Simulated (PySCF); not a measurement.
# revPBE/cc-pVDZ run of C2H3ClO (acetyl chloride)

What is the vertical singlet–triplet gap of C2H3ClO (acetyl chloride) at revPBE/cc-pVDZ? 

The results are computed with PySCF 2.14.0.

1 further run of the same task is left out (set aside as unsound or not needed).

**The experiment to reproduce.**

From NIST CCCBDB, for the gas: dipole moment 2.72 D.

How close the calculation comes is told below.

### Step 1. The system as given

C2H3ClO has 7 atoms, charge 0, and is taken as a singlet. As SMILES, `CC(=O)Cl`. The coordinates come from a PBE0-D4/def2-TZVP relaxation.

Bond lengths: C1–C2 1.491 Å, C2–O3 1.179 Å, C2–Cl4 1.794 Å, C1–H5 1.089 Å, C1–H6 1.091 Å, C1–H7 1.091 Å. Angles: C1–C2–O3 127.8°, C1–C2–Cl4 111.8°, O3–C2–Cl4 120.4°, C2–C1–H5 109.4°, C2–C1–H6 109.4°, C2–C1–H7 109.4°, H5–C1–H6 110.6°, H5–C1–H7 110.6°, H6–C1–H7 107.3°.

### Step 2. The energy at revPBE/cc-pVDZ

calc.py reads:

```python
from pyscf import gto, dft

mol = gto.M(
    atom='''
C        0.144710       0.666770       0.108700
C        0.017280      -0.815930       0.021550
O        0.681540      -1.630880       0.555040
Cl      -1.337090      -1.306820      -1.047030
H        0.973300       0.921250       0.767410
H       -0.788440       1.089970       0.484050
H        0.308710       1.075650      -0.889730
''',
    basis='cc-pvdz',
    max_memory=1860,
    verbose=3,
)

ks = dft.RKS(mol, xc='revpbe')
ks.grids.level = 5
ks.conv_tol = 1e-10
ks.kernel()
if not ks.converged:
    ks = ks.newton().run(ks.mo_coeff, ks.mo_occ)

etot = ks.e_tot
print('Final energy', etot)
```

Launch:

```bash
OMP_NUM_THREADS=1 python calc.py
```

Standard output:

```text
converged SCF energy = -613.338225643665
Final energy -613.3382256436646
```

Wall time 16 s (1 thread of Arm Neoverse V1, shared host); peak memory 0.37 GiB.

### Step 3. The triplet

run.py reads:

```python
from pyscf import gto, dft

mol = gto.M(
    atom='''
C      0.273462     1.260013     0.205413
C      0.032654    -1.541884     0.040724
O      1.287924    -3.081917     1.048874
Cl    -2.526734    -2.469532    -1.978600
H      1.839270     1.740910     1.450195
H     -1.489936     2.059745     0.914722
H      0.583377     2.032684    -1.681346
''',
    verbose=3,
    charge=0,
    unit='bohr',
    max_memory=1860,
    basis='cc-pvdz',
    spin=2,
)

calc0 = dft.UKS(mol)
calc0.xc = 'revpbe'
calc0.grids.level = 5
calc0.conv_tol = 1e-10
calc0.kernel()
if not calc0.converged:
    calc0 = calc0.newton().run(calc0.mo_coeff, calc0.mo_occ)

energy = calc0.e_tot
print('Final energy', energy)
```

Launch:

```bash
OMP_NUM_THREADS=1 python run.py
```

Standard output:

```text
WARN: HOMO -0.0994758918622884 >= LUMO -0.330953382625113

WARN: HOMO 0.0691450083201621 >= LUMO -0.0308186494824576

WARN: HOMO -0.0237286656591014 >= LUMO -0.21283124494871

WARN: HOMO -0.067720533172174 >= LUMO -0.225519929536565

WARN: HOMO -0.059251952465007 >= LUMO -0.231519795504419

WARN: HOMO -0.0818338335457267 >= LUMO -0.249008504594863

WARN: HOMO -0.0745710586011263 >= LUMO -0.244389887814436

WARN: HOMO -0.0761902254273008 >= LUMO -0.244392144541487

WARN: HOMO -0.0760120105621009 >= LUMO -0.244381650088276

WARN: HOMO -0.0758950383212023 >= LUMO -0.244198354916558

WARN: HOMO -0.075950066780877 >= LUMO -0.244249021805279

WARN: HOMO -0.075947068289032 >= LUMO -0.244243244237369

WARN: HOMO -0.0759461933360361 >= LUMO -0.24424297803392

WARN: HOMO -0.0759461255348595 >= LUMO -0.244242836345452

WARN: HOMO -0.0759463729081462 >= LUMO -0.244243088505477

converged SCF energy = -613.162921250691  <S^2> = 2.0037926  2S+1 = 3.0025273
Final energy -613.162921250691
```

Wall time 31 s (1 thread of Arm Neoverse V1, shared host); peak memory 0.4 GiB.

### Step 4. Results

At revPBE/cc-pVDZ:

| quantity | value |
| --- | --- |
| singlet: total energy | -613.33823 Eh |
| singlet: dipole moment | 2.56 D |
| singlet: HOMO energy | -6.74 eV |
| singlet: LUMO energy | -1.78 eV |
| singlet: HOMO–LUMO gap | 4.96 eV |
| triplet: total energy | -613.16292 Eh |
| triplet: dipole moment | 1.62 D |
| triplet: HOMO energy (highest over α and β) | -2.07 eV |
| triplet: ⟨S²⟩ | 2.004 |
| vertical energy of the triplet above the singlet | 4.770 eV |

At this shape the triplet lies 4.77 eV (110 kcal/mol) above the singlet. Mulliken charges (singlet) run from -0.12 on Cl4 to +0.07 on H7. At revPBE/cc-pVDZ: Experiment gives 2.72 D for the dipole moment (NIST CCCBDB), so the computed value is 0.16 D (6 %) too low.
